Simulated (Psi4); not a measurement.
# C2H6S (dimethyl sulfide) at HSE06/cc-pVDZ

Aim: the vertical ionisation energy of C2H6S (dimethyl sulfide) at HSE06/cc-pVDZ, from 2 runs. 

Program for the calculation: Psi4 1.11.

1 further run of the same task is left out (set aside as unsound or not needed).

**The experiment to reproduce.**

NIST CCCBDB quotes, for the gas: dipole moment 1.5 D.

How close the calculation comes is told below.

### Step 1. The molecule

C2H6S: 9 atoms, total charge 0, spin state singlet. As SMILES, `CSC`. The shape is that of a PBE0-D4/def2-TZVP optimisation.

Bond lengths: C1–S2 1.795 Å, S2–C3 1.795 Å, C1–H4 1.092 Å, C1–H5 1.090 Å, C1–H6 1.092 Å, C3–H7 1.092 Å, C3–H8 1.090 Å, C3–H9 1.092 Å. Some angles: C1–S2–C3 99.4°, S2–C1–H4 111.2°, S2–C1–H5 107.2°, S2–C1–H6 111.2°, S2–C3–H7 111.2°, S2–C3–H8 107.2°, S2–C3–H9 111.2°, H4–C1–H5 108.7°, H4–C1–H6 109.7°, H5–C1–H6 108.7°.

### Step 2. Energy and gradient at HSE06/cc-pVDZ

File input.inp:

```
memory 1600 MB

molecule mol {
  0 1
  C     -0.474900     1.046900    -0.732500
  S      0.826500    -0.185400    -0.836000
  C      0.522600    -1.063400     0.700100
  H     -1.461300     0.579200    -0.706700
  H     -0.404700     1.666000    -1.627400
  H     -0.347400     1.684100     0.145100
  H     -0.474300    -1.508800     0.710500
  H      1.262800    -1.861300     0.767400
  H      0.639300    -0.403800     1.562500
  symmetry c1
  no_reorient
  no_com
}

set {
  basis cc-pVDZ
  reference rks
  puream true
  e_convergence 1e-09
  d_convergence 1e-08
  scf_type pk
  dft_radial_points 99
  dft_spherical_points 590
}

e_tot, wfn = gradient('hse06', return_wfn=True)
oeprop(wfn, 'MAYER_INDICES', 'MULLIKEN_CHARGES', 'DIPOLE')
```

Command:

```
$ psi4 -i input.inp -o input.out -n 1
```

input.out:

```text
[...]
  Running in c1 symmetry.
[...]
  Nuclear repulsion =  111.397065897572247
[...]
  Multiplicity = 1
[...]
  Nalpha       = 17
  Nbeta        = 17
[...]
    Number of basis functions: 76
[...]
   @RKS iter   1:  -477.53590541214294   -1.63593e-01   9.15141e-03 ADIIS/DIIS
[...]
   @RKS iter  11:  -477.79567068151232    1.30740e-12   1.26221e-09 DIIS
[...]
    Orbital Energies [Eh]
    ---------------------
    Doubly Occupied:
       1A    -89.010791     2A    -10.238380     3A    -10.238358
       4A     -7.973172     5A     -5.909584     6A     -5.905691
       7A     -5.898514     8A     -0.806093     9A     -0.709702
      10A     -0.595491    11A     -0.437954    12A     -0.435750
      13A     -0.421487    14A     -0.402291    15A     -0.358376
      16A     -0.305632    17A     -0.209978
[...]
  @RKS Final Energy:  -477.79567068151232
   => Energetics <=
    Nuclear Repulsion Energy =            111.3970658975722472
    One-Electron Energy =                -877.3947427389921359
    Two-Electron Energy =                 317.9228596812355363
    DFT Exchange-Correlation Energy =     -29.7208535213279639
    Empirical Dispersion Energy =           0.0000000000000000
    VV10 Nonlocal Energy =                  0.0000000000000000
    Total Energy =                       -477.7956706815123198
[...]
  -Total Gradient:
     Atom            X                  Y                   Z
    ------   -----------------  -----------------  -----------------
       1       -0.000401477178     0.000440508934    -0.000071808829
       2       -0.005388139302     0.001181146268     0.005501732922
       3       -0.000047158332    -0.000359348141     0.000475714028
       4        0.005649480933     0.002406900181    -0.000144054933
       5       -0.000349085900    -0.003313528922     0.004751811580
       6       -0.000522908943    -0.003702043101    -0.004846348831
       7        0.005585045700     0.002613283526    -0.000279087271
       8       -0.003928262992     0.004251716246    -0.000383855868
       9       -0.000613738021    -0.003515049286    -0.004987517250
[...]
 Multipole Moments:
 ------------------------------------------------------------------------------------
     Multipole            Electronic (a.u.)      Nuclear  (a.u.)        Total (a.u.)
 ------------------------------------------------------------------------------------
 L = 1.  Multiply by 2.5417464519 to convert [e a0] to [Debye]
 Dipole X            :        -24.4655583           24.0460091           -0.4195493
 Dipole Y            :          5.5916677           -5.4991030            0.0925647
 Dipole Z            :         24.4639256          -24.0354266            0.4284991
 Magnitude           :                                                    0.6067959
[...]
  Mulliken Charges: (a.u.)
   Center  Symbol    Alpha    Beta     Spin     Total
       1     C     3.08801  3.08801  0.00000 -0.17601
       2     S     8.04417  8.04417  0.00000 -0.08834
       3     C     3.08800  3.08800  0.00000 -0.17599
       4     H     0.46424  0.46424  0.00000  0.07152
       5     H     0.46143  0.46143  0.00000  0.07713
       6     H     0.46424  0.46424  0.00000  0.07153
       7     H     0.46424  0.46424  0.00000  0.07151
       8     H     0.46144  0.46144  0.00000  0.07713
       9     H     0.46424  0.46424  0.00000  0.07152
   Total alpha = 17.00000, Total beta = 17.00000, Total charge = -0.00000
[...]
```

Run time: 32 s. Hardware: 1 thread of AMD EPYC 9R45 (Zen 5), shared host; peak memory 0.93 GiB.

### Step 3. The doublet cation: a single-point energy at UHSE06/cc-pVDZ

File c2h6s.json:

```json
{
 "schema_name": "qcschema_input",
 "schema_version": 1,
 "molecule": {
  "schema_name": "qcschema_molecule",
  "schema_version": 2,
  "symbols": ["C", "S", "C", "H", "H", "H", "H", "H", "H"],
  "geometry": [-0.89743094, 1.97835428, -1.38422439, 1.56185864, -0.35035522, -1.57981104, 0.98757087, -2.00953476, 1.32299726, -2.76145679, 1.09452937, -1.33546945, -0.76477216, 3.14828372, -3.0753403, -0.65649086, 3.18248777, 0.27419926, -0.8962971, -2.85121878, 1.34265041, 2.38634615, -3.51734724, 1.45017583, 1.20810191, -0.76307141, 2.95269707],
  "molecular_charge": 1,
  "molecular_multiplicity": 2,
  "fix_symmetry": "c1"
 },
 "driver": "energy",
 "model": {
  "method": "hse06",
  "basis": "cc-pVDZ"
 },
 "keywords": {
  "reference": "uks",
  "puream": true,
  "e_convergence": 1e-09,
  "d_convergence": 1e-08,
  "scf_type": "pk",
  "dft_radial_points": 99,
  "dft_spherical_points": 590,
  "maxiter": 200,
  "scf_properties": ["LOWDIN_CHARGES", "WIBERG_LOWDIN_INDICES", "MULLIKEN_CHARGES"]
 }
}
```

Command:

```
$ psi4 --qcschema c2h6s.json -n 1 --memory 1600MB
```

stdout:

```text
[...]
  Running in c1 symmetry.
[...]
  Nuclear repulsion =  111.397065927313164
[...]
  Multiplicity = 2
[...]
  Nalpha       = 17
  Nbeta        = 16
[...]
    Number of basis functions: 76
[...]
   @UKS iter   1:  -477.23760828034341    1.34704e-01   9.00490e-03 DIIS/ADIIS
[...]
   @UKS iter  12:  -477.48122814130920   -2.41016e-11   7.52460e-09 DIIS
[...]
   @S^2 Observed:                7.543076668E-01
[...]
    Orbital Energies [Eh]
    ---------------------
    Alpha Occupied:
       1A    -89.357105     2A    -10.472411     3A    -10.472387
       4A     -8.315661     5A     -6.255752     6A     -6.247004
       7A     -6.242875     8A     -1.094880     9A     -0.949374
      10A     -0.859793    11A     -0.690000    12A     -0.673476
      13A     -0.672127    14A     -0.636678    15A     -0.597249
      16A     -0.580779    17A     -0.534132
    Alpha Virtual:
      18A     -0.209840    19A     -0.171174    20A     -0.133341
      21A     -0.090521    22A     -0.083384    23A     -0.064987
      24A     -0.060476    25A     -0.037624    26A      0.115355
[...]
  @UKS Final Energy:  -477.48122814130920
   => Energetics <=
    Nuclear Repulsion Energy =            111.3970659273131645
    One-Electron Energy =                -868.0452010545916437
    Two-Electron Energy =                 308.6250843026100483
    DFT Exchange-Correlation Energy =     -29.4581773166407679
    Empirical Dispersion Energy =           0.0000000000000000
    VV10 Nonlocal Energy =                  0.0000000000000000
    Total Energy =                       -477.4812281413092023
[...]
 Multipole Moments:
 ------------------------------------------------------------------------------------
     Multipole            Electronic (a.u.)      Nuclear  (a.u.)        Total (a.u.)
 ------------------------------------------------------------------------------------
 L = 1.  Multiply by 2.5417464519 to convert [e a0] to [Debye]
 Dipole X            :          2.7092976           -3.1025308           -0.3932332
 Dipole Y            :         -0.5979106            0.6846892            0.0867786
 Dipole Z            :         -2.7672355            3.1688697            0.4016343
 Magnitude           :                                                    0.5687468
[...]
  Mulliken Charges: (a.u.)
   Center  Symbol    Alpha    Beta     Spin     Total
       1     C     3.09540  3.12616 -0.03076 -0.22157
       2     S     8.22146  7.29865  0.92281  0.47990
       3     C     3.09540  3.12615 -0.03076 -0.22155
       4     H     0.43633  0.40132  0.03501  0.16235
       5     H     0.42121  0.42189 -0.00067  0.15690
       6     H     0.43633  0.40131  0.03502  0.16237
       7     H     0.43634  0.40132  0.03502  0.16234
       8     H     0.42121  0.42189 -0.00067  0.15690
       9     H     0.43633  0.40132  0.03501  0.16235
   Total alpha = 17.00000, Total beta = 16.00000, Total charge =  1.00000
[...]
```

The result, in JSON:

```text
{
 "driver": "energy",
 "model": {
  "method": "hse06",
  "basis": "cc-pVDZ"
 },
 "success": true,
 "return_result": -477.4812281413092,
 "properties": {
  "calcinfo_nbasis": 76,
  "calcinfo_nmo": 76,
  "calcinfo_nalpha": 17,
  "calcinfo_nbeta": 16,
  "calcinfo_natom": 9,
  "nuclear_repulsion_energy": 111.39706592731316,
  "return_energy": -477.4812281413092,
  "scf_one_electron_energy": -868.0452010545916,
  "scf_two_electron_energy": 308.62508430261005,
  "scf_xc_energy": -29.458177316640768,
  "scf_dipole_moment": [-0.3932331817050194, 0.08677858216674583, 0.40163425402301023],
  "scf_total_energy": -477.4812281413092,
  "scf_iterations": 12
 }
}
```

Wall time 35 s (1 thread of AMD EPYC 9R45 (Zen 5), shared host); peak memory 0.93 GiB.

### Step 4. Outcome

Level: HSE06/cc-pVDZ.

```
                                          quantity          value
                       singlet C2H6S: total energy  -477.79567 Eh
                      singlet C2H6S: dipole moment         1.54 D
                        singlet C2H6S: HOMO energy       -5.71 eV
                        singlet C2H6S: LUMO energy        1.16 eV
                      singlet C2H6S: HOMO–LUMO gap        6.88 eV
           singlet C2H6S: largest force on an atom     0.401 eV/Å
                      doublet cation: total energy  -477.48123 Eh
doublet cation: HOMO energy (highest over α and β)      -14.53 eV
 doublet cation: LUMO energy (lowest over α and β)      -11.31 eV
                              doublet cation: ⟨S²⟩          0.754
vertical ionisation energy (to the doublet cation)       8.556 eV
```

In words: The vertical ionisation energy comes to 8.56 eV (826 kJ/mol). The largest force (singlet C2H6S) is 0.40 eV/Å: the shape isn't a stationary point for this species at this level. The negative HOMO energy of the first species, 5.71 eV, lies 2.84 eV below that difference. At HSE06/cc-pVDZ: The measured dipole moment is 1.50 D (NIST CCCBDB); the computed value is 0.04 D (2.8 %) too high. Mulliken charges (doublet cation) run from -0.22 on C1 to +0.48 on S2.
